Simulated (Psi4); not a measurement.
# PH2 (SMILES [PH2]): a chain of runs

Wanted: a geometry optimisation (doublet PH2, UBLYP/cc-pVDZ), then the energy (singlet [PH2]+, BLYP/cc-pVDZ), then a geometry optimisation (singlet [PH2]+, BLYP/cc-pVDZ), then the energy (doublet PH2, UBLYP/cc-pVDZ) of H2P. 

Program for the calculation: Psi4 1.11.

**Experimental background.**

From NIST CCCBDB, for the gas: adiabatic ionisation energy 9.82 eV.

The runs below are set against these values where they give the same quantity.

### Step 1. The structure to begin with

PH2 has 3 atoms, charge 0, and is taken as a doublet. SMILES: `[PH2]`. The shape is that of a PBE0-D4/def2-TZVP optimisation. The run starts from this shape.

Bond lengths: P1–H2 1.424 Å, P1–H3 1.424 Å. Angles: H2–P1–H3 91.5°.

### Step 2. A structure relaxation at UBLYP/cc-pVDZ (density fitting) (run 1)

h2p.xyz

```xyz
3
H2P
P      0.525730    -0.309370     0.258210
H      0.114640     1.051490     0.176750
H     -0.640370    -0.742120    -0.434970
```

job.py

```python
import psi4

psi4.set_memory('1600 MB')
psi4.set_num_threads(1)
psi4.core.set_output_file('psi4.out', False)

with open('h2p.xyz') as f:
    atoms = ''.join(f.readlines()[2:])
mol = psi4.geometry('0 2\n' + atoms + 'symmetry c1')

options = {'reference': 'uks'}
psi4.set_options(options)

energy_value, wavefunction = psi4.optimize('blyp/cc-pVDZ', return_wfn=True)
print(f'blyp/cc-pVDZ energy: {energy_value:.10f} Eh')
print(mol.to_string(dtype='xyz', units='Angstrom'))
for k, v in sorted(psi4.core.scalar_variables().items()):
    print(f'{k:45s} {v:18.10f}')
```

On the command line:

```bash
python job.py
```

psi4.out:

```text
[...]
  Running in c1 symmetry.
[...]
  Nuclear repulsion =   11.408385682516982
[...]
  Multiplicity = 2
[...]
  Nalpha       = 9
  Nbeta        = 8
[...]
    Number of basis functions: 28
[...]
   @DF-UKS iter   1:  -342.45618931772674   -2.19200e-01   7.71424e-03 DIIS/ADIIS
[...]
   @DF-UKS iter   6:  -342.49495445341171   -1.70530e-13   1.61760e-09 DIIS
[...]
   @S^2 Observed:                7.531425552E-01
[...]
  @DF-UKS Final Energy:  -342.49495445341171
   => Energetics <=
    Nuclear Repulsion Energy =             11.1843279646376015
    One-Electron Energy =                -495.1064150413443485
    Two-Electron Energy =                 165.3347407908888727
    DFT Exchange-Correlation Energy =     -23.9076081675938070
    Empirical Dispersion Energy =           0.0000000000000000
    VV10 Nonlocal Energy =                  0.0000000000000000
    Total Energy =                       -342.4949544534117081
  UHF NO Occupations:
  HONO-2 :    7  A 1.9997574
  HONO-1 :    8  A 1.9987674
[...]
  -Total Gradient:
     Atom            X                  Y                   Z
    ------   -----------------  -----------------  -----------------
       1       -0.000021968141     0.000011666934     0.000000000000
       2        0.000002817320    -0.000022113824    -0.000000000000
       3        0.000019902755     0.000010047478    -0.000000000000
[...]
    Final optimized geometry and variables:
    Molecular point group: c1
    Full point group: Cs
    Geometry (in Angstrom), charge = 0, multiplicity = 2:
    P            0.054929748725    -0.029177516369    -0.000000000000
    H           -0.357990634281     1.363485073922    -0.000000000000
    H           -1.330180337087    -0.466764493636     0.000000000000
[...]
```

Standard output:

```text
Some dependencies such as QCElemental have not yet finished migration to pydantic v2. If issues are encountered please downgrade pydantic or upgrade QCElemental as appropriate
Optimizer: Optimization complete!
blyp/cc-pVDZ energy: -342.4949544534 Eh
3
0 2 H2P
P                     0.054929748725    -0.029177516369     0.000000000000
H                    -0.357990634281     1.363485073922     0.000000000000
H                    -1.330180337087    -0.466764493636     0.000000000000

CURRENT ENERGY                                   -342.4949544534
CURRENT REFERENCE ENERGY                         -342.4949544534
DD SOLVATION ENERGY                                 0.0000000000
DFT FUNCTIONAL TOTAL ENERGY                      -342.4949544534
DFT TOTAL ENERGY                                 -342.4949544534
DFT VV10 ENERGY                                     0.0000000000
DFT XC ENERGY                                     -23.9076081676
GRID ELECTRONS ALPHA                                9.0000014357
GRID ELECTRONS BETA                                 8.0000015350
GRID ELECTRONS TOTAL                               17.0000029706
NUCLEAR REPULSION ENERGY                           11.1843279646
ONE-ELECTRON ENERGY                              -495.1064150413
OPTIMIZATION ITERATIONS                             3.0000000000
PCM POLARIZATION ENERGY                             0.0000000000
PE ENERGY                                           0.0000000000
SCF ITERATION ENERGY                             -342.4949544534
SCF ITERATIONS                                      6.0000000000
SCF TOTAL ENERGY                                 -342.4949544534
TWO-ELECTRON ENERGY                               165.3347407909
XC GRID RADIAL POINTS                              75.0000000000
XC GRID SPHERICAL POINTS                          302.0000000000
XC GRID TOTAL POINTS                            65036.0000000000
```

Wall time 8.7 s (1 thread of Intel Xeon Platinum 8175M at 2.50GHz (Skylake/Cascade Lake), shared host); peak memory 0.34 GiB.

Step by step:

```csv
step,energy from the first frame kept (eV),largest force (eV/Å)
0,0.0000,0.8010
1,-0.0158,0.0412
2,-0.0158,0.0013
```

After the run. Bond lengths: P1–H2 1.453 Å, P1–H3 1.453 Å. Angles: H2–P1–H3 91.0°.

### Step 3. The singlet cation: a single-point energy at BLYP/cc-pVDZ (density fitting) (run 2)

calc.inp

```
memory 1.6 GB

molecule {
  1 1
  P      0.526912    -0.310065     0.258791
  H      0.102495     1.076467     0.172704
  H     -0.664548    -0.745726    -0.448765
  symmetry c1
}


energy('blyp/cc-pVDZ')
```

On the command line:

```bash
psi4 calc.inp calc.out -n 1
```

calc.out:

```text
[...]
  Running in c1 symmetry.
[...]
  Nuclear repulsion =   11.184327928420441
[...]
  Multiplicity = 1
[...]
  Nalpha       = 8
  Nbeta        = 8
[...]
    Number of basis functions: 28
[...]
   @DF-RKS iter   1:  -342.13316310069973    8.84836e-02   3.08413e-03 DIIS/ADIIS
[...]
   @DF-RKS iter   6:  -342.13902061188014   -2.47403e-08   2.22972e-07 DIIS
[...]
    Orbital Energies [Eh]
    ---------------------
    Doubly Occupied:
       1A    -76.790815     2A     -6.701768     3A     -4.939018
       4A     -4.923060     5A     -4.919637     6A     -0.883331
       7A     -0.637929     8A     -0.572351
[...]
  @DF-RKS Final Energy:  -342.13902061188014
   => Energetics <=
    Nuclear Repulsion Energy =             11.1843279284204407
    One-Electron Energy =                -489.0719612128799554
    Two-Electron Energy =                 159.3618149435405940
    DFT Exchange-Correlation Energy =     -23.6132022709612244
    Empirical Dispersion Energy =           0.0000000000000000
    VV10 Nonlocal Energy =                  0.0000000000000000
    Total Energy =                       -342.1390206118801416
[...]
 Multipole Moments:
 ------------------------------------------------------------------------------------
     Multipole            Electronic (a.u.)      Nuclear  (a.u.)        Total (a.u.)
 ------------------------------------------------------------------------------------
 L = 1.  Multiply by 2.5417464519 to convert [e a0] to [Debye]
 Dipole X            :          1.2119868           -1.6331484           -0.4211616
 Dipole Y            :         -0.6437811            0.8674931            0.2237120
 Dipole Z            :          0.0000000           -0.0000000            0.0000000
 Magnitude           :                                                    0.4768901
[...]
```

It took 2.7 s on 1 thread of Intel Xeon Platinum 8175M at 2.50GHz (Skylake/Cascade Lake), shared host; peak memory 0.28 GiB.

### Step 4. The singlet cation: a structure relaxation at BLYP/cc-pVDZ (density fitting) (run 3)

input.in

```
memory 1600 mb

molecule {
  1 1
  P      0.526912    -0.310065     0.258791
  H      0.102495     1.076467     0.172704
  H     -0.664548    -0.745726    -0.448765
  units angstrom
  symmetry c1
}

set basis cc-pVDZ
set reference rks

optimize("blyp")
print_variables()
```

On the command line:

```bash
psi4 -n 1 input.in input.out
```

input.out:

```text
[...]
  Running in c1 symmetry.
[...]
  Nuclear repulsion =   11.184327928420441
[...]
  Multiplicity = 1
[...]
  Nalpha       = 8
  Nbeta        = 8
[...]
    Number of basis functions: 28
[...]
   @DF-RKS iter   1:  -342.13316310069973    8.84836e-02   3.08413e-03 ADIIS/DIIS
[...]
   @DF-RKS iter   6:  -342.13904139057695   -2.84217e-13   9.73689e-10 DIIS
[...]
    Orbital Energies [Eh]
    ---------------------
    Doubly Occupied:
       1A    -76.791068     2A     -6.701864     3A     -4.939121
       4A     -4.923185     5A     -4.919736     6A     -0.882320
       7A     -0.637800     8A     -0.571442
[...]
  @DF-RKS Final Energy:  -342.13904139057695
   => Energetics <=
    Nuclear Repulsion Energy =             11.1464135483508677
    One-Electron Energy =                -489.0005766589147242
    Two-Electron Energy =                 159.3259228457145582
    DFT Exchange-Correlation Energy =     -23.6108011257276615
    Empirical Dispersion Energy =           0.0000000000000000
    VV10 Nonlocal Energy =                  0.0000000000000000
    Total Energy =                       -342.1390413905769492
[...]
  -Total Gradient:
     Atom            X                  Y                   Z
    ------   -----------------  -----------------  -----------------
       1        0.000019296399    -0.000010252258     0.000000000000
       2        0.000027091740     0.000073550717    -0.000000000000
       3       -0.000045771293    -0.000063626114    -0.000000000000
[...]
```

Standard output:

```text
Optimizer: Optimization complete!
```

Wall time 5.4 s (1 thread of Intel Xeon Platinum 8175M at 2.50GHz (Skylake/Cascade Lake), shared host); peak memory 0.33 GiB.

After the run. Bond lengths: P1–H2 1.457 Å, P1–H3 1.457 Å. Angles: H2–P1–H3 91.5°.

### Step 5. The energy at UBLYP/cc-pVDZ (density fitting) (run 4)

calc.py

```python
import psi4

psi4.set_memory('1600 MB')
psi4.set_num_threads(1)
psi4.set_output_file('h2p.out', False)

m = psi4.geometry("""
0 2
P      0.526851    -0.310029     0.258761
H      0.106372     1.082897     0.175546
H     -0.666549    -0.753260    -0.450686
""")

psi4.set_options({
    'reference': 'uks',
})

energy_value, wavefunction = psi4.energy('blyp/cc-pVDZ', return_wfn=True)
print(f'total energy {energy_value:.8f} hartree = {energy_value * 27.211386:.5f} eV')
```

On the command line:

```bash
python calc.py
```

h2p.out:

```text
[...]
  Running in cs symmetry.
[...]
  Nuclear repulsion =   11.146413758439238
[...]
  Multiplicity = 2
[...]
  Nalpha       = 9
  Nbeta        = 8
[...]
    Number of basis functions: 28
[...]
   @DF-UKS iter   1:  -342.45872253467843   -2.39792e-01   9.51472e-03 ADIIS/DIIS
[...]
   @DF-UKS iter   7:  -342.49493213351462   -1.59681e-08   7.18218e-07 DIIS
[...]
   @S^2 Observed:                7.531516504E-01
[...]
  @DF-UKS Final Energy:  -342.49493213351462
   => Energetics <=
    Nuclear Repulsion Energy =             11.1464137584392375
    One-Electron Energy =                -495.0297921504481451
    Two-Electron Energy =                 165.2936672220170067
    DFT Exchange-Correlation Energy =     -23.9052209635227122
    Empirical Dispersion Energy =           0.0000000000000000
    VV10 Nonlocal Energy =                  0.0000000000000000
    Total Energy =                       -342.4949321335146237
  UHF NO Occupations:
  HONO-2 :    6 Ap 1.9997555
  HONO-1 :    7 Ap 1.9987670
[...]
 Multipole Moments:
 ------------------------------------------------------------------------------------
     Multipole            Electronic (a.u.)      Nuclear  (a.u.)        Total (a.u.)
 ------------------------------------------------------------------------------------
 L = 1.  Multiply by 2.5417464519 to convert [e a0] to [Debye]
 Dipole X            :          1.4309957           -1.6311292           -0.2001335
 Dipole Y            :         -0.7601132            0.8664203            0.1063070
 Dipole Z            :          0.0000000            0.0000000            0.0000000
 Magnitude           :                                                    0.2266155
[...]
```

On the terminal:

```text
total energy -342.49493213 hartree = -9319.76180 eV
```

Run time: 3.6 s. Hardware: 1 thread of Intel Xeon Platinum 8175M at 2.50GHz (Skylake/Cascade Lake), shared host; peak memory 0.28 GiB.

### Step 6. Results

| quantity | value |
| --- | --- |
| run 1, UBLYP/cc-pVDZ: total energy at the end | -342.49495 Eh |
| run 1, UBLYP/cc-pVDZ: dipole moment | 0.58 D |
| run 1, UBLYP/cc-pVDZ: HOMO energy (highest over α and β) | -5.59 eV |
| run 1, UBLYP/cc-pVDZ: LUMO energy (lowest over α and β) | -3.97 eV |
| run 1, UBLYP/cc-pVDZ: ⟨S²⟩ | 0.753 |
| singlet cation, run 2: total energy | -342.13902 Eh |
| singlet cation, run 2: HOMO energy | -15.57 eV |
| singlet cation, run 2: LUMO energy | -13.71 eV |
| singlet cation, run 2: HOMO–LUMO gap | 1.87 eV |
| singlet cation, run 3: total energy at the end | -342.13904 Eh |
| singlet cation, run 3: HOMO energy | -15.55 eV |
| singlet cation, run 3: LUMO energy | -13.70 eV |
| singlet cation, run 3: HOMO–LUMO gap | 1.85 eV |
| run 4, UBLYP/cc-pVDZ: total energy | -342.49493 Eh |
| adiabatic ionisation energy (to the singlet cation, no zero-point term) | 9.685 eV |

What this shows: The adiabatic ionisation energy (to the singlet cation, no zero-point term) is 9.68 eV (223 kcal/mol). The measured adiabatic value is 9.82 eV (NIST CCCBDB), which includes the change in zero-point energy. The optimisation (run 1, UBLYP/cc-pVDZ) took 3 steps and changed the energy by -0.016 eV. The optimisation (singlet cation, run 3) took 2 steps and changed the energy by -0.001 eV.
